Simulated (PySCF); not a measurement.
# SiH⁺: changing the method

What do other methods print for SiH⁺?

Computed with PySCF 2.14.0. Level: method and basis as typed in the scripts.

## 1. The starting structure

SiH⁺: 2 atoms, charge 1, spin multiplicity 1.

Bond lengths: Si1–H2 1.612 Å.

## 2. Base script

Input file input.py:

```python
from pyscf import gto, dft
from pyscf.geomopt.geometric_solver import optimize

mol = gto.M(
    atom='Si 0 0 0; H 0 0 1.612',
    basis='x2c-svpall',
    charge=1,
    spin=0,
    verbose=4,
)
mf = dft.UKS(mol, xc='b3lyp5')
mf = mf.sfx2c1e()
mf.kernel()
g = mf.nuc_grad_method()
g.grid_response = True
mol_eq = optimize(g.as_scanner(), maxsteps=30)
print('optimised geometry (angstrom)')
print(mol_eq.tostring('raw'))
print('orbital energies (hartree):', [e[max(0, n-3):n+3].round(4) for e, n in zip(mf.mo_energy, mol.nelec)])
```

Command:

```console
OMP_NUM_THREADS=1 python input.py
```

The log of this run is left out.

In short: at the starting geometry E(SCF) = -290.164326 Eh, 7 cycles, optimised bond 1.526 Å in 4 steps; the optimisation lowers the energy by 0.052 eV.

## 3. Population analysis

Run 1 changes step after the SCF: optimize → analyze.

Input file input.py:

```python
from pyscf import gto, dft

mol = gto.M(
    atom='Si 0 0 0; H 0 0 1.612',
    basis='x2c-svpall',
    charge=1,
    spin=0,
    verbose=4,
)
mf = dft.UKS(mol, xc='b3lyp5')
mf = mf.sfx2c1e()
mf.kernel()
mf.analyze()
print('orbital energies (hartree):', [e[max(0, n-3):n+3].round(4) for e, n in zip(mf.mo_energy, mol.nelec)])
```

Command:

```console
OMP_NUM_THREADS=1 python input.py
```

Standard output:

```text
PySCF version 2.14.0

[INPUT] verbose = 4
[INPUT] num. atoms = 2
[INPUT] num. electrons = 14
[INPUT] charge = 1
[INPUT] spin (= nelec alpha-beta = 2S) = 0
[INPUT] symmetry False subgroup None
[INPUT] Mole.unit = angstrom
[INPUT] Symbol           X                Y                Z      unit          X                Y                Z       unit  Magmom
[INPUT]  1 Si     0.000000000000   0.000000000000   0.000000000000 AA    0.000000000000   0.000000000000   0.000000000000 Bohr   0.0
[INPUT]  2 H      0.000000000000   0.000000000000   1.612000000000 AA    0.000000000000   0.000000000000   3.046238512799 Bohr   0.0

nuclear repulsion = 4.59583185662531
number of shells = 5
number of NR pGTOs = 43
number of NR cGTOs = 23
basis = x2c-svpall
ecp = {}

******** <class 'pyscf.x2c.sfx2c1e.sfX2C1eUKS'> ********
method = sfX2C1eUKS
initial guess = minao
damping factor = 0
level_shift factor = 0
DIIS = <class 'pyscf.scf.diis.CDIIS'>
diis_start_cycle = 1
diis_space = 8
diis_damp = 0
SCF conv_tol = 1e-09
SCF conv_tol_grad = None
SCF max_cycles = 50
direct_scf = True
direct_scf_tol = 1e-13
number electrons alpha = 7  beta = 7
XC library pyscf.dft.libxc version 7.0.0
    S. Lehtola, C. Steigemann, M. J.T. Oliveira, and M. A.L. Marques.,  SoftwareX 7, 1–5 (2018)
XC functionals = b3lyp5
    P. A. M. Dirac.,  Math. Proc. Cambridge Philos. Soc. 26, 376 (1930)
    F. Bloch.,  Z. Phys. 57, 545 (1929)
    A. D. Becke.,  Phys. Rev. A 38, 3098 (1988)
    C. Lee, W. Yang, and R. G. Parr.,  Phys. Rev. B 37, 785 (1988)
    B. Miehlich, A. Savin, H. Stoll, and H. Preuss.,  Chem. Phys. Lett. 157, 200 (1989)
    S. H. Vosko, L. Wilk, and M. Nusair.,  Can. J. Phys. 58, 1200 (1980)
radial grids:
    Treutler-Ahlrichs [JCP 102, 346 (1995); DOI:10.1063/1.469408] (M4) radial grids

becke partition: Becke, JCP 88, 2547 (1988); DOI:10.1063/1.454033
pruning grids: <function nwchem_prune>
grids dens level: 3
symmetrized grids: False
atomic radii adjust function: <function treutler_atomic_radii_adjust>
small_rho_cutoff = 0

******** <class 'pyscf.x2c.sfx2c1e.SpinFreeX2CHelper'> ********
approx = 1e
xuncontract = 1
Set gradient conv threshold to 3.16228e-05
tot grids = 28992
init E= -290.297687889177
[... the frontier-level lines of each cycle are left out ...]
cycle= 1 E= -290.135795479582  delta_E= 0.162  |g|= 0.164  |ddm|= 0.815
cycle= 2 E= -290.157360595919  delta_E= -0.0216  |g|= 0.0844  |ddm|= 0.746
cycle= 3 E= -290.164228444651  delta_E= -0.00687  |g|= 0.00918  |ddm|= 0.202
cycle= 4 E= -290.164323638329  delta_E= -9.52e-05  |g|= 0.00129  |ddm|= 0.0217
cycle= 5 E= -290.164325689328  delta_E= -2.05e-06  |g|= 6.57e-05  |ddm|= 0.00247
cycle= 6 E= -290.164325695103  delta_E= -5.77e-09  |g|= 6.36e-06  |ddm|= 0.000253
cycle= 7 E= -290.164325695201  delta_E= -9.77e-11  |g|= 2.45e-06  |ddm|= 1.89e-05
Extra cycle  E= -290.164325695218  delta_E= -1.71e-11  |g|= 1.25e-06  |ddm|= 7.48e-06
converged SCF energy = -290.164325695218  <S^2> = 5.8022032e-11  2S+1 = 1
**** SCF Summaries ****
Total Energy =                        -290.164325695217883
Nuclear Repulsion Energy =               4.595831856625310
One-electron Energy =                 -406.106755630305884
Two-electron Energy =                  111.346598078462705
Two-electron Coulomb Energy =          132.291830800849368
DFT Exchange-Correlation Energy =      -20.945232722386670
**** MO energy ****
                             alpha | beta                alpha | beta
MO #1   energy= -66.6479984353666  | -66.6479984996401  occ= 1 | 1
MO #2   energy= -5.68297605105628  | -5.68297611487407  occ= 1 | 1
MO #3   energy= -4.02217297123527  | -4.02217299990079  occ= 1 | 1
MO #4   energy= -4.02217297122217  | -4.02217299988769  occ= 1 | 1
MO #5   energy= -4.01035440854162  | -4.01035465187188  occ= 1 | 1
MO #6   energy= -0.764755092909415 | -0.764755108178619 occ= 1 | 1
MO #7   energy= -0.551819356074529 | -0.551818914349773 occ= 1 | 1
MO #8   energy= -0.393818873556499 | -0.393818847053563 occ= 0 | 0
MO #9   energy= -0.393818873533309 | -0.393818847030372 occ= 0 | 0
MO #10  energy= -0.206261467035892 | -0.206261022716281 occ= 0 | 0
MO #11  energy= -0.0687458918218193 | -0.0687460537184819 occ= 0 | 0
MO #12  energy= 0.0926084899941169 | 0.0926083373629194 occ= 0 | 0
MO #13  energy= 0.13861609674745   | 0.138616120002474  occ= 0 | 0
MO #14  energy= 0.138616096764621  | 0.138616120019647  occ= 0 | 0
MO #15  energy= 0.143886116641123  | 0.143885285678807  occ= 0 | 0
MO #16  energy= 0.143886116651592  | 0.143885285689276  occ= 0 | 0
MO #17  energy= 0.1528659664432    | 0.152866188043278  occ= 0 | 0
MO #18  energy= 0.152865986464457  | 0.152866208064161  occ= 0 | 0
MO #19  energy= 0.268151653166181  | 0.268151660954224  occ= 0 | 0
MO #20  energy= 0.455537999523036  | 0.455539186302515  occ= 0 | 0
MO #21  energy= 1.25821219884151   | 1.25821427257427   occ= 0 | 0
MO #22  energy= 1.25821219884934   | 1.25821427258209   occ= 0 | 0
MO #23  energy= 1.69844372636841   | 1.69844543731043   occ= 0 | 0

To work with the spin densities directly, `use mulliken_meta_spin()` only printing them here.

 ** Mulliken spin pop alpha/beta on meta-lowdin orthogonal AOs **
 ** Mulliken Spin Density (per AO)  **
spin_pop of  0 Si 1s        0.00000
spin_pop of  0 Si 2s        0.00000
spin_pop of  0 Si 3s        0.00000
spin_pop of  0 Si 4s       -0.00000
spin_pop of  0 Si 2px      -0.00000
spin_pop of  0 Si 2py      -0.00000
spin_pop of  0 Si 2pz      -0.00000
spin_pop of  0 Si 3px       0.00000
spin_pop of  0 Si 3py       0.00000
spin_pop of  0 Si 3pz      -0.00001
spin_pop of  0 Si 4px       0.00000
spin_pop of  0 Si 4py       0.00000
spin_pop of  0 Si 4pz      -0.00000
spin_pop of  0 Si 3dxy     -0.00000
spin_pop of  0 Si 3dyz     -0.00000
spin_pop of  0 Si 3dz^2     0.00000
spin_pop of  0 Si 3dxz     -0.00000
spin_pop of  0 Si 3dx2-y2    0.00000
spin_pop of  1 H 1s        0.00001
spin_pop of  1 H 2s       -0.00000
spin_pop of  1 H 2px       0.00000
spin_pop of  1 H 2py       0.00000
spin_pop of  1 H 2pz      -0.00000
 ** Mulliken Spin Density (per atom)  **
spin density of  0 Si =     -0.00001
spin density of  1 H =      0.00001
 ** Mulliken pop alpha/beta on meta-lowdin orthogonal AOs **
 ** Mulliken pop       alpha | beta **
pop of  0 Si 1s        1.00000 | 1.00000
pop of  0 Si 2s        0.99992 | 0.99992
pop of  0 Si 3s        0.93995 | 0.93995
pop of  0 Si 4s        0.00468 | 0.00468
pop of  0 Si 2px       0.99993 | 0.99993
pop of  0 Si 2py       0.99993 | 0.99993
pop of  0 Si 2pz       0.99997 | 0.99997
pop of  0 Si 3px       0.00003 | 0.00003
pop of  0 Si 3py       0.00003 | 0.00003
pop of  0 Si 3pz       0.54042 | 0.54043
pop of  0 Si 4px       0.00003 | 0.00003
pop of  0 Si 4py       0.00003 | 0.00003
pop of  0 Si 4pz       0.00743 | 0.00743
pop of  0 Si 3dxy      0.00000 | 0.00000
pop of  0 Si 3dyz      0.00000 | 0.00000
pop of  0 Si 3dz^2     0.00632 | 0.00632
pop of  0 Si 3dxz      0.00000 | 0.00000
pop of  0 Si 3dx2-y2    0.00000 | 0.00000
pop of  1 H 1s        0.49573 | 0.49572
pop of  1 H 2s        0.00336 | 0.00336
pop of  1 H 2px       0.00000 | 0.00000
pop of  1 H 2py       0.00000 | 0.00000
pop of  1 H 2pz       0.00222 | 0.00222
In total             7.00000 | 7.00000
 ** Mulliken atomic charges   ( Nelec_alpha | Nelec_beta ) **
charge of  0Si =      1.00260  (     6.49869      6.49870 )
charge of  1H =     -0.00260  (     0.50131      0.50130 )
Dipole moment(X, Y, Z, Debye):  0.00000, -0.00000,  0.62595
orbital energies (hartree): [array([-4.0104, -0.7648, -0.5518, -0.3938, -0.3938, -0.2063]), array([-4.0104, -0.7648, -0.5518, -0.3938, -0.3938, -0.2063])]
```

It took 2.1 s on 1 thread of Arm Neoverse V1, shared host.

Result: E(SCF) = -290.164326 Eh (no change), 7 cycles.

The bond length is a typed value, not an optimised one. The dipole of an ion depends on the origin.

## 4. Gradient

Run 2 changes step after the SCF: optimize → gradient.

Input file input.py:

```python
from pyscf import gto, dft

mol = gto.M(
    atom='Si 0 0 0; H 0 0 1.612',
    basis='x2c-svpall',
    charge=1,
    spin=0,
    verbose=4,
)
mf = dft.UKS(mol, xc='b3lyp5')
mf = mf.sfx2c1e()
mf.kernel()
g = mf.nuc_grad_method()
g.grid_response = True
g.kernel()
mf.dip_moment()
print('orbital energies (hartree):', [e[max(0, n-3):n+3].round(4) for e, n in zip(mf.mo_energy, mol.nelec)])
```

Command:

```console
OMP_NUM_THREADS=1 python input.py
```

Standard output:

```text
[... 59 set-up lines left out, the same as in an earlier log ...]
init E= -290.297687889177
[... the frontier-level lines of each cycle are left out ...]
cycle= 1 E= -290.135795479582  delta_E= 0.162  |g|= 0.164  |ddm|= 0.815
cycle= 2 E= -290.157360595919  delta_E= -0.0216  |g|= 0.0844  |ddm|= 0.746
cycle= 3 E= -290.164228444651  delta_E= -0.00687  |g|= 0.00918  |ddm|= 0.202
cycle= 4 E= -290.164323638329  delta_E= -9.52e-05  |g|= 0.00129  |ddm|= 0.0217
cycle= 5 E= -290.164325689328  delta_E= -2.05e-06  |g|= 6.57e-05  |ddm|= 0.00247
cycle= 6 E= -290.164325695103  delta_E= -5.77e-09  |g|= 6.36e-06  |ddm|= 0.000253
cycle= 7 E= -290.164325695201  delta_E= -9.77e-11  |g|= 2.45e-06  |ddm|= 1.89e-05
Extra cycle  E= -290.164325695218  delta_E= -1.71e-11  |g|= 1.25e-06  |ddm|= 7.48e-06
converged SCF energy = -290.164325695218  <S^2> = 5.8022032e-11  2S+1 = 1

******** <class 'pyscf.grad.uks.Gradients'> for <class 'pyscf.x2c.sfx2c1e.sfX2C1eUKS'> ********
unit = Eh/Bohr
grid_response = True
--------------- sfX2C1eUKS gradients ---------------
         x                y                z
0 Si     0.0000000000    -0.0000000000    -0.0222695165
1 H    -0.0000000000     0.0000000000     0.0222695165
----------------------------------------------
Dipole moment(X, Y, Z, Debye):  0.00000, -0.00000,  0.62595
orbital energies (hartree): [array([-4.0104, -0.7648, -0.5518, -0.3938, -0.3938, -0.2063]), array([-4.0104, -0.7648, -0.5518, -0.3938, -0.3938, -0.2063])]
```

Wall time 2.1 s (1 thread of Arm Neoverse V1, shared host).

Result: E(SCF) = -290.164326 Eh (no change), 7 cycles, gradient on the second atom 0.0223 Eh/bohr.

The bond length is a typed value, not an optimised one. The dipole of an ion depends on the origin.

## 5. CCSD(T) (UHF)

Run 3 changes step after the SCF: optimize → ccsd(t); SCF type: UKS → UHF; functional: b3lyp5 → none (Hartree–Fock).

Input file input.py:

```python
from pyscf import gto, scf, cc

mol = gto.M(
    atom='Si 0 0 0; H 0 0 1.612',
    basis='x2c-svpall',
    charge=1,
    spin=0,
    verbose=4,
)
mf = scf.UHF(mol)
mf = mf.sfx2c1e()
mf.kernel()
mycc = cc.CCSD(mf)
mycc.kernel()
mycc.ccsd_t()
mf.dip_moment()
print('orbital energies (hartree):', [e[max(0, n-3):n+3].round(4) for e, n in zip(mf.mo_energy, mol.nelec)])
```

Command:

```console
OMP_NUM_THREADS=1 python input.py
```

Standard output:

```text
[... 20 set-up lines left out, the same as in an earlier log ...]
******** <class 'pyscf.x2c.sfx2c1e.sfX2C1eUHF'> ********
method = sfX2C1eUHF
[... 18 set-up lines left out, the same as in an earlier log ...]
init E= -289.588754474302
[... the frontier-level lines of each cycle are left out ...]
cycle= 1 E= -289.61723600023  delta_E= -0.0285  |g|= 0.166  |ddm|= 0.827
cycle= 2 E= -289.649682465801  delta_E= -0.0324  |g|= 0.0298  |ddm|= 0.534
cycle= 3 E= -289.650492596773  delta_E= -0.00081  |g|= 0.00546  |ddm|= 0.0601
cycle= 4 E= -289.65053311283  delta_E= -4.05e-05  |g|= 0.000953  |ddm|= 0.0142
cycle= 5 E= -289.650534525573  delta_E= -1.41e-06  |g|= 9.58e-05  |ddm|= 0.00387
cycle= 6 E= -289.650534542308  delta_E= -1.67e-08  |g|= 2.94e-05  |ddm|= 0.000508
cycle= 7 E= -289.650534544758  delta_E= -2.45e-09  |g|= 1.77e-05  |ddm|= 0.000118
cycle= 8 E= -289.650534546256  delta_E= -1.5e-09  |g|= 7.99e-06  |ddm|= 9.74e-05
cycle= 9 E= -289.650534546624  delta_E= -3.68e-10  |g|= 1.59e-06  |ddm|= 6.95e-05
Extra cycle  E= -289.650534546629  delta_E= -4.77e-12  |g|= 9.97e-07  |ddm|= 3.53e-06
converged SCF energy = -289.650534546629  <S^2> = 5.6030736e-11  2S+1 = 1

******** <class 'pyscf.cc.uccsd.UCCSD'> ********
CC2 = 0
CCSD nocc = (np.int64(7), np.int64(7)), nmo = (23, 23)
max_cycle = 50
direct = 0
conv_tol = 1e-07
conv_tol_normt = 1e-06
diis_space = 6
diis_start_cycle = 0
diis_start_energy_diff = 1e+09
Init t2, MP2 energy = -0.0663093667552829
Init E_corr(UCCSD) = -0.0663093667566092
cycle = 1  E_corr(UCCSD) = -0.0811810552485394  dE = -0.0148716885  norm(t1,t2) = 0.0613824
cycle = 2  E_corr(UCCSD) = -0.0861225929192715  dE = -0.00494153767  norm(t1,t2) = 0.027363
cycle = 3  E_corr(UCCSD) = -0.0897511887564223  dE = -0.00362859584  norm(t1,t2) = 0.0136625
cycle = 4  E_corr(UCCSD) = -0.089665339531349  dE = 8.58492251e-05  norm(t1,t2) = 0.00191644
cycle = 5  E_corr(UCCSD) = -0.0896729988313654  dE = -7.65930002e-06  norm(t1,t2) = 0.00043288
cycle = 6  E_corr(UCCSD) = -0.089670255470399  dE = 2.74336097e-06  norm(t1,t2) = 0.000148488
cycle = 7  E_corr(UCCSD) = -0.0896678447658739  dE = 2.41070453e-06  norm(t1,t2) = 5.45124e-05
cycle = 8  E_corr(UCCSD) = -0.0896687975495392  dE = -9.52783665e-07  norm(t1,t2) = 1.22017e-05
cycle = 9  E_corr(UCCSD) = -0.0896690292484391  dE = -2.316989e-07  norm(t1,t2) = 3.66795e-06
cycle = 10  E_corr(UCCSD) = -0.0896688800916617  dE = 1.49156777e-07  norm(t1,t2) = 1.0627e-06
cycle = 11  E_corr(UCCSD) = -0.0896688446397927  dE = 3.54518689e-08  norm(t1,t2) = 1.78353e-07
UCCSD converged
E(UCCSD) = -289.7402033912688  E_corr = -0.08966884463979273
UCCSD(T) correction = -0.0014871035316685
Dipole moment(X, Y, Z, Debye):  0.00000, -0.00000,  0.74849
orbital energies (hartree): [array([-4.6039, -0.9057, -0.6553, -0.2569, -0.2569, -0.0727]), array([-4.6039, -0.9057, -0.6553, -0.2569, -0.2569, -0.0727])]
```

It took 1.6 s on 1 thread of Arm Neoverse V1, shared host.

This run: E(SCF) = -289.650535 Eh, 9 cycles, E(CCSD) − E(SCF) = -0.08967 Eh, (T) = -0.00149 Eh.

The bond length is a typed value, not an optimised one. The dipole of an ion depends on the origin.

(Continued in part 2 of 2.)
